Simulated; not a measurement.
**Question.** Sr3BiN (anti-perovskite, Pm-3m) is relaxed with plane-wave PAW PBEsol. What lattice parameters of the conventional cell result?

**Answer.** a = 5.171 Å.

**Question.** Is it a metal or does it have a gap at this level?

**Answer.** A gap of 0.20 eV, direct.

Measured, for comparison: gap (eV) 0.89 [optical gap; temperature not stated; phase assumed; as given in Frank Gäbler, Martin Kirchner, Walter Schnelle et al., Zeitschrift für anorganische und allgemeine Chemie (2004), doi:10.1002/zaac.200400256] against 0.20. The calculation is for a static lattice.

The first step of the workflow began from a Materials Project structure, measured or hypothetical; the Crystallography Open Database copy checked does not list it. Its standing as an ambient phase is unchecked. The cell was relaxed with PBEsol under the symmetry of its start; whether a distortion lowers the energy is not shown. Scalar-relativistic: spin–orbit coupling is off unless named, which matters more the heavier the elements.

Potentials: the later of the program's two PAW sets.
